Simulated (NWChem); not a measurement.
**CH5N (methylamine) at PBE0/DGauss-DZVP**

Aim: a structure relaxation of CH5N (methylamine). 

Program for the calculation: NWChem 7.3.0.

1 further run of the same task is left out (set aside as unsound or not needed).

**Measured values to compare with.**

From NIST CCCBDB, for the gas: dipole moment 1.31 D.

The results are compared with them further down.

## (1) The molecule

CH5N has 7 atoms, charge 0, and is taken as a singlet. As SMILES, `CN`. The shape is that of a PBE0-D4/def2-TZVP optimisation. The run starts from this shape.

Bond lengths: C1–N2 1.453 Å, C1–H3 1.100 Å, C1–H4 1.092 Å, C1–H5 1.092 Å, N2–H6 1.012 Å, N2–H7 1.012 Å. Angles: C1–N2–H6 110.6°, C1–N2–H7 110.6°, N2–C1–H3 115.4°, N2–C1–H4 109.4°, N2–C1–H5 109.4°, H6–N2–H7 106.7°, H3–C1–H4 107.7°, H3–C1–H5 107.7°, H4–C1–H5 106.9°.

## (2) A structure relaxation at PBE0/DGauss-DZVP

File struct.nw:

```
start struct
title "CH5N PBE0"
memory 2200 mb

geometry
   C       -0.473800      -0.138400      -0.281500
   N        0.801600       0.390900       0.170500
   H       -0.984400      -0.806400       0.427500
   H       -0.327200      -0.690700      -1.212500
   H       -1.150500       0.689300      -0.505500
   H        1.448000      -0.360600       0.373500
   H        0.686300       0.915800       1.027900
end

basis spherical bse
   * library DGauss-DZVP
end

dft
   xc pbe0
   grid fine
   convergence energy 1e-08
   maxiter 100
   mulliken
   noprint "final vectors analysis"
end

driver
   tight
   maxiter 40
end

task dft optimize
```

On the command line:

```bash
nwchem struct.nw > struct.out
```

What it wrote:

```text
[...]
 Group name             Cs
[...]
          Wavefunction type:  closed shell.
          No. of atoms     :     7
          No. of electrons :    18
[...]
          Charge           :     0
          Spin multiplicity:     1
[...]
          AO basis - number of functions:    38
[...]
              XC Information
              --------------
                         PBE0 Method XC Functional
                     Hartree-Fock (Exact) Exchange  0.250
          PerdewBurkeErnzerhof Exchange Functional  0.750
            Perdew 1991 LDA Correlation Functional  1.000 local
           PerdewBurkeErnz. Correlation Functional  1.000 non-local
[...]
 d= 0,ls=0.0,diis     1    -95.7200107005 -1.38D+02  1.29D-02  2.13D-01     0.3
[...]
         Total DFT energy =      -95.744565077774
[...]
  wavefunction    = closed shell
[...]
@    0     -95.74456508  0.0D+00  0.00340  0.00129  0.00000  0.00000      1.8
[...]
         Total DFT energy =      -95.744616934232
[...]
@    1     -95.74461693 -5.2D-05  0.00083  0.00030  0.00392  0.00737      3.3
[...]
@    5     -95.74463287 -3.7D-08  0.00002  0.00001  0.00009  0.00021      9.0
[...]
         Total DFT energy =      -95.744632878054
[...]
         Total DFT energy =    -95.744632878054
[...]
@    6     -95.74463288 -4.9D-09  0.00000  0.00000  0.00005  0.00014      9.8
[...]
 d= 0,ls=0.0,diis     2    -95.7446328785  2.97D-11  5.99D-07  1.79D-09    10.2
         Total DFT energy =      -95.744632878468
      One electron energy =     -211.496331997024
           Coulomb energy =       87.779845005288
    Exchange-Corr. energy =      -14.037135290269
 Nuclear repulsion energy =       42.008989403537
[...]
      Total Density - Mulliken Population Analysis
     ---------------------------------------------
    Atom       Charge   Shell Charges
 -----------   ------   -------------------------------------------------------
    1 C    6     6.56   2.00  0.75  0.61  2.60  0.53  0.08
    2 N    7     7.76   2.00  0.85  0.76  2.96  1.14  0.04
    3 H    1     0.81   0.57  0.24
    4 H    1     0.77   0.57  0.21
    5 H    1     0.77   0.57  0.21
    6 H    1     0.66   0.54  0.12
    7 H    1     0.66   0.54  0.12
[...]
         Total DFT energy =    -95.744632878468
[...]
                         DFT ENERGY GRADIENTS
    atom               coordinates                        gradient
                 x          y          z           x          y          z
   1 C       0.016957  -1.327390   0.000000   -0.000004   0.000002   0.000000
   2 N       0.191291   1.425398   0.000000    0.000001  -0.000001   0.000000
   3 H      -1.915841  -2.102318   0.000000    0.000000  -0.000000   0.000000
   4 H       0.997455  -2.070701  -1.661098    0.000001  -0.000000   0.000001
   5 H       0.997455  -2.070701   1.661098    0.000001  -0.000000  -0.000001
   6 H      -0.711437   2.139595  -1.536371   -0.000000  -0.000000   0.000000
   7 H      -0.711437   2.139595   1.536371   -0.000000  -0.000000  -0.000000
[...]
@    7     -95.74463288 -4.1D-10  0.00000  0.00000  0.00001  0.00002     10.6
[...]
      Optimization converged
[...]
@    7     -95.74463288 -4.1D-10  0.00000  0.00000  0.00001  0.00002     10.6
[...]
```

Run time: 11 s. Hardware: 1 thread of Intel Xeon 6975P-C (Granite Rapids), shared host; peak memory 0.12 GiB.

Step by step:

```csv
step,energy from the first frame kept (eV)
0,0.0000
1,-0.0014
2,-0.0017
3,-0.0018
4,-0.0018
5,-0.0018
6,-0.0018
7,-0.0018
```

After the run. Bond lengths: C1–N2 1.460 Å, C1–H3 1.102 Å, C1–H4 1.094 Å, C1–H5 1.094 Å, N2–H6 1.016 Å, N2–H7 1.016 Å. Angles: C1–N2–H6 110.0°, C1–N2–H7 110.0°, N2–C1–H3 115.5°, N2–C1–H4 109.2°, N2–C1–H5 109.2°, H6–N2–H7 106.3°, H3–C1–H4 107.8°, H3–C1–H5 107.8°, H4–C1–H5 106.9°.

## (3) Outcome

Level: PBE0/DGauss-DZVP.

| quantity | value |
| --- | --- |
| total energy at the end | -95.74463 Eh |
| dipole moment | 1.54 D |

At the final geometry: Bond lengths: C1–N2 1.460 Å, C1–H3 1.102 Å, C1–H4 1.094 Å, C1–H5 1.094 Å, N2–H6 1.016 Å, N2–H7 1.016 Å. Angles: C1–N2–H6 110.0°, C1–N2–H7 110.0°, N2–C1–H3 115.5°, N2–C1–H4 109.2°, N2–C1–H5 109.2°, H6–N2–H7 106.3°, H3–C1–H4 107.8°, H3–C1–H5 107.8°, H4–C1–H5 106.9°. The optimisation took 8 steps and changed the energy by -0.002 eV. Experiment gives 1.31 D for the dipole moment (NIST CCCBDB), so the computed value is 0.23 D (18 %) too high.
